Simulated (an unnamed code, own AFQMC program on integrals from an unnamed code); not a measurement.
# BSiH₂ (doublet): AFQMC on the coupled-cluster ladder at distance Si1–B2 = 1.780 Å, cc-pVDZ, part 2 of 2

unnamed code, Gaussian basis, and an in-house AFQMC program on its integrals; all values are calculated; cc-pVDZ, frozen cores. Earlier steps stand in the parts before.

## Step 9: CCSDT(Q) on UHF

in.yaml

```yaml
crystal:
  periodic: [false, false, false]
  atoms:
    - {symbol: Si, position_ang: [-0.080922, 0.000000, 0.448527]}
    - {symbol: B, position_ang: [0.077116, -0.000001, -1.324443]}
    - {symbol: H, position_ang: [0.713853, -1.206838, 0.853945]}
    - {symbol: H, position_ang: [0.713854, 1.206839, 0.853943]}
basis:
  gaussian: {orbitals: cc-pVDZ}
magnetization: {spin_polarized: true, initial_magnetization: 1}
correlation: {method: ccsdt_q, electrons: outside_noble_gas}
```

The run is started by

```console
$ dft run in.yaml --threads 1 --pin off --events-out ev --progress --plain --max-ram 1382MiB
```

What it wrote, cut to the lines that bear on the results:

```text
Functional definition: HF
  name "HF"
  cite "Fock, Z. Phys. 61, 126 (1930) doi:10.1007/BF01340294"
  parent pbe
[...]
801 factors; integrals over basis functions are off by at most 1.4e-7 eV
[...]
mean field -8560.72446624 eV, -314.6008214668 hartree, gradient 2.9e-6 eV, S^2 1.343878; 19 other end points of the search recorded, 0 dependent functions left out
determinant -8560.72446624 eV, -314.6008214668 hartree, with singles and doubles -8565.52849563 eV, -314.7773662907 hartree
determinant -8560.51722433 eV, -314.5932054673 hartree, with singles and doubles -8565.52358267 eV, -314.7771857427 hartree
determinant -8560.16972032 eV, -314.5804349304 hartree, with singles and doubles -8564.37900895 eV, -314.7351234344 hartree
determinant -8559.66937950 eV, -314.5620477443 hartree, with singles and doubles -8564.14806221 eV, -314.7266362981 hartree
[...]
determinant -8558.37403831 eV, -314.5144448336 hartree, with singles and doubles -8563.02517109 eV, -314.6853708106 hartree
determinant -8560.72446624 eV, -314.6008214668 hartree, with singles and doubles -8565.56200039 eV, -314.7785975677 hartree
determinant -8560.51722433 eV, -314.5932054673 hartree, with singles and doubles -8565.56209838 eV, -314.7786011690 hartree
6 core orbitals not correlated: weight in the atoms' cores, before any rotation towards them, 1.000 or more for the frozen orbitals, at most 0.000 for the correlated occupied ones
reference -8560.51722433 eV, -314.5932054673 hartree; 5, 4 occupied and 31, 32 virtual orbitals, 801 factors
second order -3.62122922 eV of doubles, -0.00000000 eV of singles
cycle   1  -4.32738546 eV  change   -7.1e-1 eV  update   1.0e-1
[...]
cycle  28  -5.37167007 eV  change    2.4e-7 eV  update   3.7e-7
perturbative correction -0.02318123 eV, -0.0008518943 hartree
Total energy: -8565.91207563 eV, -314.7914625957 hartree
```

It took 11 s on 1 thread of AMD EPYC 9R45 (Zen 5), shared host; peak memory 0.27 GiB.

From the report: ⟨S²⟩ of the determinant 1.187 (pure doublet: 0.75); correlation -5.3949 eV; T1 0.111; largest double amplitude 0.20.

## Step 10: Phaseless AFQMC, CISD trial on UHF

It reads the integrals that the CCSD(T) run on this determinant wrote.

The run is started by

```console
$ afqmc ham --method phaseless --trial cisd --walkers 60 --populations 1 --least-time 40 --time-step 0.005 --steps-per-block 50 --equilibration-blocks 28 --max-blocks 300 --target-error 0.00036 --factor-cut 1e-05 --start spin_pure --seed 4319 --release-times 0.24,0.51,0.99,1.62,2.4 --release-step 0.03 --release-every 4 --taylor-order 6
```

What it wrote:

```text
orbitals 36  electrons 5 4  factors 275 of 402
reference energy -314.59320429 Eh
CCSD correlation -0.18539554 Eh in 20 cycles, weight of the determinant in the CISD state 0.7143
energy of the start -314.757207 Eh
 block  time / (1/Eh)  mean weight  energy / Eh
     1     0.250  1.0013  -314.763249
     2     0.500  0.9995  -314.769641
     3     0.750  0.9992  -314.774437
     4     1.000  0.9996  -314.780761
     5     1.250  1.0004  -314.781290
     6     1.500  0.9982  -314.786199
     7     1.750  0.9991  -314.781333
     8     2.000  1.0002  -314.786016
     9     2.250  1.0006  -314.788720
    10     2.500  0.9976  -314.790092
    17     4.250  0.9986  -314.796068
    25     6.250  0.9988  -314.789648
    33     8.250  0.9992  -314.791736
    41    10.250  1.0014  -314.781526
    49    12.250  1.0004  -314.788667
    57    14.250  1.0001  -314.791755
    65    16.250  0.9978  -314.802683
    73    18.250  1.0001  -314.789731
    81    20.250  0.9985  -314.786149
    89    22.250  0.9996  -314.786544
    97    24.250  0.9999  -314.787053
   105    26.250  1.0001  -314.788034
   113    28.250  0.9996  -314.788412
   121    30.250  1.0001  -314.785254
   129    32.250  1.0004  -314.793845
   137    34.250  1.0001  -314.786682
   145    36.250  0.9989  -314.787358
   153    38.250  0.9996  -314.786331
   161    40.250  0.9995  -314.785497
   169    42.250  1.0013  -314.789270
   177    44.250  1.0015  -314.792665
   185    46.250  0.9993  -314.792897
   193    48.250  0.9990  -314.798160
   201    50.250  1.0012  -314.792607
   209    52.250  1.0006  -314.787432
   217    54.250  1.0006  -314.787985
   225    56.250  1.0011  -314.791466
   233    58.250  0.9997  -314.789746
   241    60.250  1.0001  -314.788880
   249    62.250  1.0014  -314.794245
   257    64.250  0.9985  -314.795831
   265    66.250  0.9994  -314.798635
   273    68.250  1.0008  -314.781451
   281    70.250  1.0026  -314.784642
   289    72.250  0.9994  -314.790355
   297    74.250  0.9984  -314.784471
   305    76.250  0.9991  -314.793959
   313    78.250  0.9996  -314.793037
   321    80.250  1.0024  -314.788674
blocks merged  error / Eh  count
     1  0.000280  300
     2  0.000342  150
     4  0.000407  75
     8  0.000459  37
    16  0.000541  18
    32  0.000476  9
released: time / (1/Eh)  energy / Eh  error  mean overlap
  0.24  -314.790056  0.000744  0.9955
  0.51  -314.790296  0.000665  0.9965
  0.99  -314.789948  0.000835  1.0053
  1.62  -314.790098  0.000674  1.0070
  2.40  -314.790961  0.000872  0.9749
energy -314.790003 +/- 0.000541 Eh
```

Energy -8565.8724 ± 0.0147 eV. Caveats: constraint bias not in the error; error above the target.

## Step 11: Phaseless AFQMC, single-determinant trial on UHF

It reads the integrals that the CCSD(T) run on this determinant wrote.

The run is started by

```console
$ afqmc ham --method phaseless --trial hf --walkers 120 --populations 1 --least-time 40 --time-step 0.005 --steps-per-block 20 --equilibration-blocks 112 --max-blocks 600 --target-error 0.00108 --factor-cut 1e-05 --start spin_pure --seed 6205 --taylor-order 6
```

What it wrote:

```text
orbitals 36  electrons 5 4  factors 275 of 402
reference energy -314.59320429 Eh
CCSD correlation -0.18539554 Eh in 20 cycles, weight of the determinant in the CISD state 0.7143
energy of the start -314.599882 Eh
 block  time / (1/Eh)  mean weight  energy / Eh
     1     0.100  1.0012  -314.629350
     2     0.200  1.0010  -314.650751
     3     0.300  1.0007  -314.667926
     4     0.400  1.0005  -314.685636
     5     0.500  1.0021  -314.698271
     6     0.600  1.0005  -314.707234
     7     0.700  1.0021  -314.719612
     8     0.800  1.0011  -314.725522
     9     0.900  1.0012  -314.729180
    10     1.000  0.9995  -314.733537
    18     1.800  0.9990  -314.764121
    35     3.500  1.0010  -314.780732
    52     5.200  0.9999  -314.778364
    69     6.900  0.9985  -314.777651
    86     8.600  1.0009  -314.786754
   103    10.300  1.0003  -314.802352
   120    12.000  0.9998  -314.785630
   137    13.700  0.9995  -314.777887
   154    15.400  1.0014  -314.784350
   171    17.100  0.9998  -314.815110
   188    18.800  1.0005  -314.775085
   205    20.500  0.9992  -314.773638
   222    22.200  1.0005  -314.773560
   239    23.900  0.9986  -314.771256
   256    25.600  1.0011  -314.795120
   273    27.300  0.9998  -314.792246
   290    29.000  1.0003  -314.767287
   307    30.700  0.9983  -314.772128
   324    32.400  0.9985  -314.777172
   341    34.100  0.9988  -314.773072
   358    35.800  1.0000  -314.783069
   375    37.500  0.9971  -314.827399
   392    39.200  0.9994  -314.785138
   409    40.900  1.0015  -314.796836
   426    42.600  0.9995  -314.784291
   443    44.300  0.9984  -314.796469
   460    46.000  1.0005  -314.771842
   477    47.700  1.0013  -314.808240
   494    49.400  1.0017  -314.771678
   511    51.100  1.0004  -314.789596
   528    52.800  0.9998  -314.782840
   545    54.500  1.0022  -314.785650
   562    56.200  0.9987  -314.767184
   579    57.900  1.0002  -314.773013
   596    59.600  1.0020  -314.807402
   613    61.300  0.9993  -314.792388
   630    63.000  1.0008  -314.803359
   647    64.700  1.0003  -314.810494
   664    66.400  0.9993  -314.796987
   681    68.100  1.0018  -314.785270
   698    69.800  0.9987  -314.813740
blocks merged  error / Eh  count
     1  0.000557  600
     2  0.000738  300
     4  0.000992  150
     8  0.001233  75
    16  0.001420  37
    32  0.001748  18
    64  0.001927  9
energy -314.785380 +/- 0.001748 Eh
```

Energy -8565.7465 ± 0.0476 eV. Caveats: constraint bias not in the error; error above the target.

## Step 12: Free-projection AFQMC, CISD trial on UHF

It reads the integrals that the CCSD(T) run on this determinant wrote.

The run is started by

```console
$ afqmc ham --method free --trial cisd --walkers 60 --time-step 0.03 --max-blocks 80 --target-error 0.00036 --factor-cut 1e-05 --seed 586 --times 0,0.3,0.6,1.2,1.8,2.4,3.6,4.8,6 --taylor-order 8
```

What it wrote:

```text
orbitals 36  electrons 5 4  factors 275 of 402
reference energy -314.59320429 Eh
CCSD correlation -0.18539554 Eh in 20 cycles, weight of the determinant in the CISD state 0.7143
repeat  energy at the last time / Eh  error
    10  -314.788213  0.003036
    20  -314.788795  0.002085
    30  -314.790571  0.001694
    40  -314.789916  0.002213
    50  -314.789539  0.001874
    60  -314.789225  0.001537
    70  -314.789218  0.001401
    80  -314.789731  0.001298
time / (1/Eh)  energy / Eh  error  mean overlap
  0.00  -314.778495  0.000220  1.3995
  0.30  -314.782967  0.000298  1.4066
  0.60  -314.785758  0.000376  1.3996
  1.20  -314.787397  0.000407  1.4235
  1.80  -314.788822  0.000436  1.4470
  2.40  -314.789639  0.000531  1.4680
  3.60  -314.789624  0.000643  1.4986
  4.80  -314.790830  0.001048  1.5024
  6.00  -314.789731  0.001298  1.5246
energy -314.789731 +/- 0.001298 Eh
```

Energy -8565.8650 ± 0.0353 eV. The run doesn't count as converged. Caveats: remainder of the start not in the error; start is not spin pure; error above the target.

## Step 13: AFQMC on the ladder

On the UHF determinant, counted from CCSDT(Q) (a yardstick, not exact):

```tsv
level	energy (eV)	from CCSDT(Q) (kcal/mol)	statistical error (kcal/mol)
HF	-8560.5172	+124.41	
MP2	-8564.1384	+40.90	
CCSD	-8565.5621	+8.07	
CCSD(T)	-8565.8070	+2.42	
CCSDT(Q)	-8565.9121	0.00	
Phaseless AFQMC, CISD trial, step 0.005, 60 walkers	-8565.8724	+0.92	0.34
Phaseless AFQMC, single-determinant trial, step 0.005, 120 walkers	-8565.7465	+3.82	1.10
```

The functionals' totals stand on their own zeros and serve differences with other points: PBE -8575.628 eV; r2SCAN -8579.691 eV; PBE0 -8576.480 eV; B3LYP -8581.559 eV; wB97M-V -8579.630 eV; B2PLYP -8576.420 eV.

## Step 14: What came out

This closing draws on all 2 parts.

```
                                                      quantity                  value
                                  CCSD(T) on UHF from CCSDT(Q)         +2.42 kcal/mol
              Phaseless AFQMC, CISD trial on UHF from CCSDT(Q)  +0.92 ± 0.34 kcal/mol
Phaseless AFQMC, single-determinant trial on UHF from CCSDT(Q)  +3.82 ± 1.10 kcal/mol
```

**Reading.** On UHF the phaseless walk with the CISD trial lies +0.92 kcal/mol from CCSDT(Q), within three error bars. Error bars are statistical and leave out the constraint, the time step and what remains of the start.
